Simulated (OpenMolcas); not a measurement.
**C4H10 (SMILES CC(C)C), step by step**

Wanted: a single-point energy (singlet C4H10, HF/ANO-S-VDZP), then the excited states (singlet C4H10, CASSCF(8,8)/ANO-S-VDZP), then the excited states (singlet C4H10, CASPT2[IPEA 0.5](8,8)/ANO-S-VDZP), then the excited states (singlet C4H10, CASSCF(8,8)/ANO-S-VDZP), then the vertical excitations (singlet C4H10, MC-PDFT[tPBE](8,8)/ANO-S-VDZP), then the vertical excitations (triplet C4H10, CASPT2[IPEA 0](8,8)/ANO-S-VDZP), then the excited states (singlet C4H10, CASPT2[IPEA 0](8,8)/ANO-S-VDZP) of C4H10. 

Program for the calculation: OpenMolcas 26.06.

1 further run of the same task is left out (it didn't finish).

**Measured values to compare with.**

From NIST CCCBDB, for the gas: dipole moment 0.13 D.

The results are compared with them further down.

### 1 The molecule

C4H10: 14 atoms, total charge 0, spin state singlet. As SMILES, `CC(C)C`. The coordinates come from a PBE0-D4/def2-TZVP relaxation.

Bond lengths: C1–C2 1.522 Å, C2–C3 1.522 Å, C2–C4 1.522 Å, C1–H5 1.093 Å, C1–H6 1.093 Å, C1–H7 1.095 Å, C2–H8 1.098 Å, C3–H9 1.095 Å, C3–H10 1.093 Å, C3–H11 1.093 Å, C4–H12 1.093 Å, C4–H13 1.095 Å, C4–H14 1.093 Å. Some angles: C1–C2–C3 111.0°, C1–C2–C4 111.0°, C3–C2–C4 111.0°, C1–C2–H8 107.9°, C3–C2–H8 107.9°, C4–C2–H8 107.9°, C2–C1–H5 111.4°, C2–C1–H6 111.4°, C2–C1–H7 110.6°, C2–C3–H9 110.6°.

### 2 The energy at HF/ANO-S-VDZP (RICD fitting) (run 1)

Input file step1.inp:

```
* C4H10 Hartree-Fock

&GATEWAY
  BasisSet
  C.ANO-S-VDZP....
  C1 -0.528370 1.080000 -0.808920 angstrom
  C2 -0.330970 -0.011520 0.232700 angstrom
  C3 0.860230 0.298630 1.127250 angstrom
  C4 -0.175300 -1.373170 -0.428410 angstrom
  End of Basis
  BasisSet
  H.ANO-S-VDZP....
  H5 -1.399880 0.879150 -1.437500 angstrom
  H6 -0.669220 2.057790 -0.340860 angstrom
  H7 0.345540 1.148760 -1.465090 angstrom
  H8 -1.228540 -0.042820 0.863800 angstrom
  H9 1.782960 0.340450 0.539160 angstrom
  H10 0.991830 -0.466790 1.896530 angstrom
  H11 0.742690 1.262900 1.628620 angstrom
  H12 -0.061790 -2.167040 0.314470 angstrom
  H13 0.711290 -1.390300 -1.070820 angstrom
  H14 -1.040470 -1.616040 -1.050900 angstrom
  End of Basis
  RICD

&SEWARD

&SCF
  PrOrbitals=1 2
```

Command:

```sh
export MOLCAS_MEM=1860
pymolcas step1.inp > step1.log
```

The program printed:

```text
--- Start Module: gateway ---
[...]
--- Stop Module: gateway /rc=_RC_ALL_IS_WELL_ ---
--- Start Module: seward ---
[...]
      Basis functions          106
--- Stop Module: seward /rc=_RC_ALL_IS_WELL_ ---
[...]
--- Start Module: scf ---
[...]
       Convergence after  10 Iterations
[...]
::    Total SCF energy                               -157.3326763749
[...]
      Total spin, S                                     0.0000000000
[...]
      Total electronic charge=   34.000000
      Total            charge=   -0.000000
[...]
      Dipole Moment (debye):
      Origin of the operator (angstrom)=   -0.0330   -0.0011    0.0232
                   X= -1.0508E-01               Y= -3.6685E-03               Z=  7.3884E-02           Total=  1.2851E-01
      Quadrupole Moment (debye*angstrom):
[...]
--- Stop Module: scf /rc=_RC_ALL_IS_WELL_ ---
[...]
```

Wall time 8.4 s (1 thread of Arm Neoverse N1, shared host); peak memory 0.083 GiB.

### 3 The excited states at CASSCF(8,8)/ANO-S-VDZP (RICD fitting, 6 states averaged) (run 2)

Input file step2.inp:

```
* C4H10 CASSCF

&gateway
 basisset
 C.ANO-S-VDZP....
 C1 -0.528370 1.080000 -0.808920 angstrom
 C2 -0.330970 -0.011520 0.232700 angstrom
 C3 0.860230 0.298630 1.127250 angstrom
 C4 -0.175300 -1.373170 -0.428410 angstrom
 End of Basis
 basisset
 H.ANO-S-VDZP....
 H5 -1.399880 0.879150 -1.437500 angstrom
 H6 -0.669220 2.057790 -0.340860 angstrom
 H7 0.345540 1.148760 -1.465090 angstrom
 H8 -1.228540 -0.042820 0.863800 angstrom
 H9 1.782960 0.340450 0.539160 angstrom
 H10 0.991830 -0.466790 1.896530 angstrom
 H11 0.742690 1.262900 1.628620 angstrom
 H12 -0.061790 -2.167040 0.314470 angstrom
 H13 0.711290 -1.390300 -1.070820 angstrom
 H14 -1.040470 -1.616040 -1.050900 angstrom
 End of Basis
 ricd

&seward

&rasscf
 fileorb=$CurrDir/step1.ScfOrb
 spin=1
 nactel=8 0 0
 inactive=13
 ras2=8
 ciroot=6 6 1
 orblisting=Few
 orbappear=Compact
```

Command:

```sh
export MOLCAS_MEM=1860
pymolcas step2.inp > step2.log
```

The program printed:

```text
--- Start Module: gateway ---
[...]
--- Start Module: seward ---
[...]
      Basis functions          106
[...]
      Number of active orbitals                  8
[...]
      Spin quantum number                      0.0
[...]
      Active orbitals                            8
[...]
      Number of CSFs                          1764
[...]
      Number of root(s) required                 6
[...]
      Convergence after 66 iterations
[...]
      Natural orbitals and occupation numbers for root  1
      sym 1:   1.999405   1.999780   1.981931   1.984067   0.000309   0.018072   0.000444   0.015993
      Natural orbitals and occupation numbers for root  2
      sym 1:   1.994333   1.027847   1.980438   1.981916   0.971980   0.018391   0.007296   0.017798
      Natural orbitals and occupation numbers for root  3
      sym 1:   1.989664   1.996977   1.976531   1.048473   0.951561   0.015407   0.004178   0.017209
      Natural orbitals and occupation numbers for root  4
      sym 1:   1.998242   1.982822   1.058918   1.977334   0.939582   0.017231   0.017905   0.007965
      Natural orbitals and occupation numbers for root  5
      sym 1:   1.983047   1.086023   1.957823   1.999076   0.026062   0.015938   0.914262   0.017768
      Natural orbitals and occupation numbers for root  6
      sym 1:   1.987768   1.998970   1.977920   1.006882   0.001856   0.016150   0.993401   0.017055
[...]
::    RASSCF root number  1 Total energy:   -157.34547212
::    RASSCF root number  2 Total energy:   -156.99629920
::    RASSCF root number  3 Total energy:   -156.98824352
::    RASSCF root number  4 Total energy:   -156.97182770
::    RASSCF root number  5 Total energy:   -156.94216614
::    RASSCF root number  6 Total energy:   -156.93267208
[...]
      Total electronic charge=   34.000000
      Total            charge=   -0.000000
[...]
```

It took 54 s on 1 thread of Arm Neoverse N1, shared host; peak memory 0.083 GiB.

The roots found:

| excited state | energy (eV) |
| --- | --- |
| 1 | 9.501 |
| 2 | 9.721 |
| 3 | 10.167 |
| 4 | 10.975 |
| 5 | 11.233 |

### 4 The excited states at CASPT2[IPEA 0.5](8,8)/ANO-S-VDZP (RICD fitting, casscf thresholds set, ipea shift 0.5 Eh, pt2 variant XMS, 6 states averaged) (run 3)

Input file step3.input:

```
* C4H10 CASPT2
>>> EXPORT MOLCAS_PRINT=2
&GATEWAY
BasisSet
C.ANO-S-VDZP....
C1 -0.528370 1.080000 -0.808920 angstrom
C2 -0.330970 -0.011520 0.232700 angstrom
C3 0.860230 0.298630 1.127250 angstrom
C4 -0.175300 -1.373170 -0.428410 angstrom
End of Basis
BasisSet
H.ANO-S-VDZP....
H5 -1.399880 0.879150 -1.437500 angstrom
H6 -0.669220 2.057790 -0.340860 angstrom
H7 0.345540 1.148760 -1.465090 angstrom
H8 -1.228540 -0.042820 0.863800 angstrom
H9 1.782960 0.340450 0.539160 angstrom
H10 0.991830 -0.466790 1.896530 angstrom
H11 0.742690 1.262900 1.628620 angstrom
H12 -0.061790 -2.167040 0.314470 angstrom
H13 0.711290 -1.390300 -1.070820 angstrom
H14 -1.040470 -1.616040 -1.050900 angstrom
End of Basis
RICD
&SEWARD
&RASSCF
FileOrb=$CurrDir/step2.RasOrb
Spin=1
Nactel=8 0 0
Inactive=13
Ras2=8
CIRoot=6 6 1
Thrs=1e-06 0.01 0.001
OrbListing=Few
OrbAppear=Compact
&CASPT2
XMultistate=all
IPEA=0.5
Sig1=0.2
```

Command:

```sh
export MOLCAS_MEM=1860
pymolcas step3.input > step3.log
```

The program printed:

```text
--- Start Module: gateway ---
[...]
      Basis functions          106
[...]
--- Start Module: rasscf ---
[...]
      Number of active orbitals                  8
[...]
      Spin quantum number                      0.0
[...]
      Active orbitals                            8
[...]
      Number of CSFs                          1764
[...]
      Number of root(s) required                 6
[...]
      Convergence after  5 iterations
[...]
      Natural orbitals and occupation numbers for root  1
      sym 1:   1.999405   1.999779   1.981931   1.984071   0.000309   0.018071   0.000444   0.015990
      Natural orbitals and occupation numbers for root  2
      sym 1:   1.994330   1.027807   1.980434   1.981919   0.972020   0.018393   0.007302   0.017793
      Natural orbitals and occupation numbers for root  3
      sym 1:   1.989655   1.996993   1.976542   1.048539   0.951490   0.015411   0.004159   0.017211
      Natural orbitals and occupation numbers for root  4
      sym 1:   1.998242   1.982834   1.058879   1.977351   0.939630   0.017230   0.017889   0.007945
      Natural orbitals and occupation numbers for root  5
      sym 1:   1.983043   1.085973   1.957883   1.999074   0.026022   0.015926   0.914312   0.017767
      Natural orbitals and occupation numbers for root  6
      sym 1:   1.987759   1.998970   1.977939   1.006800   0.001854   0.016139   0.993480   0.017059
[...]
::    RASSCF root number  1 Total energy:   -157.34546050
::    RASSCF root number  2 Total energy:   -156.99629820
[...]
      Total electronic charge=   34.000000
      Total            charge=   -0.000000
[...]
::    XMS-CASPT2 Root  3     Total energy:   -157.56321580
::    XMS-CASPT2 Root  4     Total energy:   -157.56142498
::    XMS-CASPT2 Root  5     Total energy:   -157.51205913
::    XMS-CASPT2 Root  6     Total energy:   -157.50696045
[...]
```

Run time: 73 s. Hardware: 1 thread of Arm Neoverse N1, shared host; peak memory 0.083 GiB.

The roots found:

| excited state | energy (eV) |
| --- | --- |
| 1 | 9.852 |
| 2 | 9.912 |
| 3 | 9.961 |
| 4 | 11.304 |
| 5 | 11.443 |

### 5 The excited states at CASSCF(8,8)/ANO-S-VDZP (RICD fitting, 6 states averaged) (run 4)

Input file step4.input:

```
&GATEWAY
 BasisSet
 C.ANO-S-VDZP....
 C1 -0.528370 1.080000 -0.808920 angstrom
 C2 -0.330970 -0.011520 0.232700 angstrom
 C3 0.860230 0.298630 1.127250 angstrom
 C4 -0.175300 -1.373170 -0.428410 angstrom
 End of Basis
 BasisSet
 H.ANO-S-VDZP....
 H5 -1.399880 0.879150 -1.437500 angstrom
 H6 -0.669220 2.057790 -0.340860 angstrom
 H7 0.345540 1.148760 -1.465090 angstrom
 H8 -1.228540 -0.042820 0.863800 angstrom
 H9 1.782960 0.340450 0.539160 angstrom
 H10 0.991830 -0.466790 1.896530 angstrom
 H11 0.742690 1.262900 1.628620 angstrom
 H12 -0.061790 -2.167040 0.314470 angstrom
 H13 0.711290 -1.390300 -1.070820 angstrom
 H14 -1.040470 -1.616040 -1.050900 angstrom
 End of Basis
 RICD

&SEWARD

&RASSCF
 FileOrb = $CurrDir/step2.RasOrb
 Spin = 1
 Nactel = 8 0 0
 Inactive = 13
 Ras2 = 8
 CIRoot = 6 6 1
 OrbListing = Few
 OrbAppear = Compact

&RASSI
 NrOfJobIphs = 1 all
```

Command:

```sh
export MOLCAS_MEM=1860
pymolcas step4.input > step4.log
```

The program printed:

```text
--- Start Module: gateway ---
[...]
      Basis functions          106
[...]
      Number of active orbitals                  8
[...]
      Spin quantum number                      0.0
[...]
      Active orbitals                            8
[...]
      Number of CSFs                          1764
[...]
      Number of root(s) required                 6
[...]
      Convergence after 11 iterations
[...]
      Natural orbitals and occupation numbers for root  1
      sym 1:   1.999405   1.999780   1.981928   1.984067   0.000309   0.018074   0.000444   0.015993
      Natural orbitals and occupation numbers for root  2
      sym 1:   1.994335   1.027870   1.980437   1.981918   0.971958   0.018394   0.007291   0.017798
      Natural orbitals and occupation numbers for root  3
      sym 1:   1.989664   1.996977   1.976531   1.048441   0.951592   0.015407   0.004178   0.017210
      Natural orbitals and occupation numbers for root  4
      sym 1:   1.998242   1.982825   1.058929   1.977333   0.939571   0.017230   0.017905   0.007966
      Natural orbitals and occupation numbers for root  5
      sym 1:   1.983048   1.086021   1.957820   1.999075   0.026066   0.015939   0.914264   0.017767
      Natural orbitals and occupation numbers for root  6
      sym 1:   1.987766   1.998971   1.977922   1.006865   0.001854   0.016151   0.993418   0.017054
[...]
::    RASSCF root number  1 Total energy:   -157.34547263
::    RASSCF root number  2 Total energy:   -156.99629721
[...]
      Total electronic charge=   34.000000
      Total            charge=   -0.000000
[...]
::    RASSI State    3     Total energy:    -156.98824247167920
::    RASSI State    4     Total energy:    -156.97183048480341
::    RASSI State    5     Total energy:    -156.94216664126986
::    RASSI State    6     Total energy:    -156.93267134161579
[...]
```

Wall time 20 s (1 thread of Arm Neoverse N1, shared host); peak memory 0.083 GiB.

The roots found:

| excited state | energy (eV) | strength |
| --- | --- | --- |
| 1 | 9.502 | 0.0899 |
| 2 | 9.721 | 0.0331 |
| 3 | 10.167 | 0.0176 |
| 4 | 10.975 | 0.0806 |
| 5 | 11.233 | 0.0270 |

(Part 1 of 2 ends here.)
